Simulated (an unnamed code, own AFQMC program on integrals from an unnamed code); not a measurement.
# CN (doublet): AFQMC on the coupled-cluster ladder as a free ligand, def2-SVP

Aim: compute CN (doublet) with auxiliary-field quantum Monte Carlo on the same integrals as coupled cluster, and set the energies side by side.

The runs use the unnamed code, Gaussian basis, and an in-house AFQMC program on its integrals; all values are calculated; def2-SVP, frozen cores.

The runs, in order: PBE (unrestricted); r2SCAN (unrestricted); PBE0 (unrestricted); B3LYP (unrestricted); CCSD(T) on UHF; wB97M-V (unrestricted); B2PLYP (unrestricted); CCSDT(Q) on UHF; CCSDTQ on UHF; Phaseless AFQMC, CISD trial on UHF; Phaseless AFQMC, single-determinant trial on UHF; Free-projection AFQMC, CISD trial on UHF.

**1. What is computed**

The geometry is a PBE0/def2-SVP stationary point (not a proven minimum).

2 atoms, charge 0, spin multiplicity 2.

Atoms are counted from 1 here; the program's logs count them from 0.

Bond lengths: C1–N2 1.167 Å.

**2. PBE (unrestricted)**

in.yaml reads:

```yaml
crystal:
  periodic: [false, false, false]
  atoms:
    - {symbol: C, position_ang: [0.345285, 1.907687, -0.328251]}
    - {symbol: N, position_ang: [0.033715, 2.955713, -0.736449]}
basis:
  gaussian: {orbitals: def2-SVP}
magnetization: {spin_polarized: true, initial_magnetization: 1}
hamiltonian: {xc: {name: PBE}}
output: {orbitals: {seedname: orbitals}}
```

Started as:

```sh
dft run in.yaml --threads 1 --pin off --events-out ev --progress --plain --max-ram 8192MiB --backend cpu
```

Output:

```text
Functional definition: PBE
  name "PBE"
  cite "Perdew, Burke & Ernzerhof, Phys. Rev. Lett. 77, 3865 (1996) doi:10.1103/PhysRevLett.77.3865"
  parent pbe
  parameter kappa = 0.804
  parameter beta = 0.06672455060314922
  exchange = pbe_x(kappa = kappa, mu = beta*pi^2/3)
  correlation = pbe_c(beta = beta)
330 factors; their error is unknown
mean field evaluation 1: about -2513.9123 eV, gradient 3.1e1 eV
mean field evaluation 2: about -2471.8795 eV, gradient 9.0e1 eV
mean field evaluation 4: about -2517.9559 eV, gradient 3.2e0 eV
mean field evaluation 8: about -2517.9868 eV, gradient 1.0e-2 eV
mean field evaluation 16: about -2515.5528 eV, gradient 1.2e1 eV
mean field -2517.98682321 eV, -92.5343090002 hartree, gradient 6.9e-5 eV, S^2 0.755348; 3 other end points of the search recorded, 0 dependent functions left out
reference -2517.98683827 eV, -92.5343095538 hartree; 7, 6 occupied and 21, 22 virtual orbitals, 330 factors
Total energy: -2517.98683827 eV, -92.5343095538 hartree
```

Run time: 0.58 s. Hardware: 1 thread, shared host; peak memory 1.5 GiB.

From the report: ⟨S²⟩ of the determinant 0.755 (pure doublet: 0.75).

**3. r2SCAN (unrestricted)**

Edit in.yaml of step 2 so:

```diff
@@ -8,3 +8,2 @@
 magnetization: {spin_polarized: true, initial_magnetization: 1}
-hamiltonian: {xc: {name: PBE}}
-output: {orbitals: {seedname: orbitals}}
+hamiltonian: {xc: {name: r2SCAN}}
```

Launched as before.

Output:

```text
Functional definition: r2SCAN
  name "r2SCAN"
  cite "Furness, Kaplan, Ning, Perdew & Sun, J. Phys. Chem. Lett. 11, 8208 (2020) doi:10.1021/acs.jpclett.0c02405"
  cite "Furness, Kaplan, Ning, Perdew & Sun, J. Phys. Chem. Lett. 11, 9248 (2020) doi:10.1021/acs.jpclett.0c03077"
  parent r2scan
  parameter k0 = 0.174
  parameter k1 = 0.065
  parameter a1 = 4.9479
  exchange = r2scan_x(k0 = k0, k1 = k1, a1 = a1)
  correlation = r2scan_c
330 factors; their error is unknown
mean field evaluation 1: about -2515.9688 eV, gradient 2.9e1 eV
mean field evaluation 2: about -2482.6031 eV, gradient 8.3e1 eV
mean field evaluation 4: about -2519.4081 eV, gradient 2.1e0 eV
mean field evaluation 8: about -2519.4363 eV, gradient 1.3e-1 eV
mean field evaluation 16: about -2519.4186 eV, gradient 2.4e-5 eV
mean field -2519.41862796 eV, -92.5869268542 hartree, gradient 4.4e-6 eV, S^2 0.764621; 1 other end points of the search recorded, 0 dependent functions left out
reference -2519.41863194 eV, -92.5869270005 hartree; 7, 6 occupied and 21, 22 virtual orbitals, 330 factors
Total energy: -2519.41863194 eV, -92.5869270005 hartree
```

Run time: 0.88 s. Hardware: 1 thread, shared host; peak memory 1.5 GiB.

From the report: ⟨S²⟩ of the determinant 0.765 (pure doublet: 0.75).

**4. PBE0 (unrestricted)**

Edit in.yaml of step 3 so:

```diff
@@ -8,2 +8,3 @@
 magnetization: {spin_polarized: true, initial_magnetization: 1}
-hamiltonian: {xc: {name: r2SCAN}}
+hamiltonian: {xc: {name: PBE0}}
+output: {orbitals: {seedname: orbitals}}
```

The command is unchanged.

Output:

```text
Functional definition: PBE0
  name "PBE0"
  cite "Adamo & Barone, J. Chem. Phys. 110, 6158 (1999) doi:10.1063/1.478522"
  cite "Perdew, Burke & Ernzerhof, Phys. Rev. Lett. 77, 3865 (1996) doi:10.1103/PhysRevLett.77.3865"
  parent pbe
  parameter a = 0.25
  parameter kappa = 0.804
  parameter beta = 0.06672455060314922
  exchange = (1 - a)*pbe_x(kappa = kappa, mu = beta*pi^2/3) + a*exact_x
  correlation = pbe_c(beta = beta)
288 factors; integrals over basis functions are off by at most 9.1e-4 eV
mean field evaluation 1: about -2515.1254 eV, gradient 2.5e1 eV
mean field evaluation 2: about -2497.2781 eV, gradient 6.6e1 eV
mean field evaluation 4: about -2517.7344 eV, gradient 1.1e0 eV
mean field evaluation 8: about -2517.7530 eV, gradient 8.9e-2 eV
mean field evaluation 16: about -2517.7534 eV, gradient 7.4e-6 eV
mean field -2517.75337138 eV, -92.5257298038 hartree, gradient 7.4e-6 eV, S^2 0.764616; 1 other end points of the search recorded, 0 dependent functions left out
reference -2517.75338301 eV, -92.5257302310 hartree; 7, 6 occupied and 21, 22 virtual orbitals, 288 factors
Total energy: -2517.75338301 eV, -92.5257302310 hartree
```

It took 0.42 s on 1 thread, shared host; peak memory 1.5 GiB.

From the report: ⟨S²⟩ of the determinant 0.765 (pure doublet: 0.75).

**5. B3LYP (unrestricted)**

Edit in.yaml of step 4 so:

```diff
@@ -8,3 +8,2 @@
 magnetization: {spin_polarized: true, initial_magnetization: 1}
-hamiltonian: {xc: {name: PBE0}}
-output: {orbitals: {seedname: orbitals}}
+hamiltonian: {xc: {name: B3LYP}}
```

Launched as before.

Output, shortened:

```text
Functional definition: B3LYP
  name "B3LYP"
  cite "Stephens, Devlin, Chabalowski & Frisch, J. Phys. Chem. 98, 11623 (1994) doi:10.1021/j100096a001"
  cite "Becke, Phys. Rev. A 38, 3098 (1988) doi:10.1103/PhysRevA.38.3098"
  cite "Lee, Yang & Parr, Phys. Rev. B 37, 785 (1988) doi:10.1103/PhysRevB.37.785"
  cite "Vosko, Wilk & Nusair, Can. J. Phys. 58, 1200 (1980) doi:10.1139/p80-159"
[...]
288 factors; integrals over basis functions are off by at most 9.1e-4 eV
[...]
mean field -2520.82130405 eV, -92.6384742497 hartree, gradient 3.5e-5 eV, S^2 0.758438; 1 other end points of the search recorded, 0 dependent functions left out
reference -2520.82142945 eV, -92.6384788580 hartree; 7, 6 occupied and 21, 22 virtual orbitals, 288 factors
Total energy: -2520.82142945 eV, -92.6384788580 hartree
```

Wall time 0.52 s (1 thread, shared host); peak memory 1.5 GiB.

From the report: ⟨S²⟩ of the determinant 0.758 (pure doublet: 0.75).

**6. CCSD(T) on UHF**

Edit in.yaml of step 5 so:

```diff
@@ -8,2 +8,2 @@
 magnetization: {spin_polarized: true, initial_magnetization: 1}
-hamiltonian: {xc: {name: B3LYP}}
+correlation: {method: ccsd_t, electrons: outside_noble_gas, hamiltonian_folder: ham}
```

Started as:

```sh
dft run in.yaml --threads 1 --pin off --events-out ev --progress --plain --max-ram 24576MiB --backend cuda --devices 0, --max-vram 18GiB
```

Output, shortened:

```text
Functional definition: HF
  name "HF"
  cite "Fock, Z. Phys. 61, 126 (1930) doi:10.1007/BF01340294"
  parent pbe
[...]
288 factors; integrals over basis functions are off by at most 9.1e-4 eV
[...]
mean field -2506.95690544 eV, -92.1289669987 hartree, gradient 9.1e-7 eV, S^2 1.157331; 8 other end points of the search recorded, 0 dependent functions left out
determinant -2506.95690544 eV, -92.1289669987 hartree, with singles and doubles -2514.03491101 eV, -92.3890789055 hartree
determinant -2506.41258651 eV, -92.1089636467 hartree, with singles and doubles -2513.46029052 eV, -92.3679619919 hartree
determinant -2506.39363474 eV, -92.1082671819 hartree, with singles and doubles -2513.87366444 eV, -92.3831532034 hartree
determinant -2506.27647884 eV, -92.1039617821 hartree, with singles and doubles -2512.75960502 eV, -92.3422122747 hartree
determinant -2506.95690544 eV, -92.1289669987 hartree, with singles and doubles -2514.07048179 eV, -92.3903861074 hartree
determinant -2506.39363474 eV, -92.1082671819 hartree, with singles and doubles -2514.04819498 eV, -92.3895670826 hartree
2 core orbitals not correlated: weight in the atoms' cores, before any rotation towards them, 1.000 or more for the frozen orbitals, at most 0.000 for the correlated occupied ones
reference -2506.95690544 eV, -92.1289669987 hartree; 5, 4 occupied and 21, 22 virtual orbitals, 288 factors
second order -6.01755687 eV of doubles, -0.00000000 eV of singles
cycle   1  -7.11357353 eV  change    2.8e-6 eV  update   1.1e-6
perturbative correction -0.33069129 eV, -0.0121526808 hartree
Total energy: -2514.40117026 eV, -92.4025386848 hartree
```

It took 3.6 s on 1 × H100 (card shared with other runs) with 1 thread, shared host; peak host memory 1.5 GiB.

From the report: ⟨S²⟩ of the determinant 1.157 (pure doublet: 0.75); correlation -7.4443 eV; T1 0.088; largest double amplitude 0.11.

This run also writes the integrals to the folder ham.

**7. wB97M-V (unrestricted)**

Edit in.yaml of step 6 so:

```diff
@@ -8,2 +8,3 @@
 magnetization: {spin_polarized: true, initial_magnetization: 1}
-correlation: {method: ccsd_t, electrons: outside_noble_gas, hamiltonian_folder: ham}
+hamiltonian: {xc: {name: wB97M-V}}
+output: {orbitals: {seedname: orbitals}}
```

Started as:

```sh
dft run in.yaml --threads 1 --pin off --events-out ev --progress --plain --max-ram 8192MiB --backend cpu
```

Output, shortened:

```text
Functional definition: wB97M-V
  name "wB97M-V"
  cite "Mardirossian & Head-Gordon, J. Chem. Phys. 144, 214110 (2016) doi:10.1063/1.4952647"
  cite "Becke, J. Chem. Phys. 107, 8554 (1997) doi:10.1063/1.475007"
  cite "Vydrov & Van Voorhis, J. Chem. Phys. 133, 244103 (2010) doi:10.1063/1.3521275"
  # Of w^i u^j: cxij and so on, Table III.
[...]
  gx(w, u) = 1 - cx + cx01*u + cx10*w
  gss(w, u) = css00 + css04*u^4 + css10*w + css20*w^2 + css43*w^4*u^3
  gos(w, u) = cos00 + cos10*w + (cos20 + cos21*u)*w^2 + (cos60 + cos61*u)*w^6
[...]
      + integral(e_c_pw_mod_opposite_spin*gos(b97_w_opposite, b97_u_opposite)) + vv10(b, c)
288 factors; integrals over basis functions are off by at most 9.1e-4 eV
60 factors; integrals over basis functions are off by at most 2.8e-5 eV
[...]
mean field -2519.97216275 eV, -92.6072688827 hartree, gradient 1.1e-5 eV, S^2 0.761622; 1 other end points of the search recorded, 0 dependent functions left out
reference -2519.97217936 eV, -92.6072694929 hartree; 7, 6 occupied and 21, 22 virtual orbitals, 288 factors
Total energy: -2519.97217936 eV, -92.6072694929 hartree
```

Wall time 1.4 s (1 thread, shared host); peak memory 1.5 GiB.

From the report: ⟨S²⟩ of the determinant 0.762 (pure doublet: 0.75).

**8. B2PLYP (unrestricted)**

Edit in.yaml of step 7 so:

```diff
@@ -8,3 +8,3 @@
 magnetization: {spin_polarized: true, initial_magnetization: 1}
-hamiltonian: {xc: {name: wB97M-V}}
-output: {orbitals: {seedname: orbitals}}
+hamiltonian: {xc: {name: B2PLYP}}
+correlation: {electrons: outside_noble_gas}
```

Launched as before.

Output, shortened:

```text
Functional definition: B2PLYP
  name "B2PLYP"
  cite "Grimme, J. Chem. Phys. 124, 034108 (2006) doi:10.1063/1.2148954"
  cite "Becke, Phys. Rev. A 38, 3098 (1988) doi:10.1103/PhysRevA.38.3098"
  cite "Lee, Yang & Parr, Phys. Rev. B 37, 785 (1988) doi:10.1103/PhysRevB.37.785"
[...]
288 factors; integrals over basis functions are off by at most 9.1e-4 eV
[...]
mean field -2516.00736816 eV, -92.4615653689 hartree, gradient 3.5e-6 eV, S^2 0.795700; 2 other end points of the search recorded, 0 dependent functions left out
2 core orbitals not correlated: weight in the atoms' cores, before any rotation towards them, 1.000 or more for the frozen orbitals, at most 0.000 for the correlated occupied ones
reference -2516.00744989 eV, -92.4615683725 hartree; 5, 4 occupied and 21, 22 virtual orbitals, 288 factors
second order -9.40018439 eV of doubles, -0.00000000 eV of singles
Total energy: -2518.54549968 eV, -92.5548399818 hartree
```

It took 0.63 s on 1 thread, shared host; peak memory 1.5 GiB.

From the report: ⟨S²⟩ of the determinant 0.796 (pure doublet: 0.75).

[end of part 1 of 2]

Hardware for the timed runs behind this: one thread (processor not recorded), plus one NVIDIA H100 GPU for one of the runs. Some GPUs were shared, and the unnamed code was a development build.
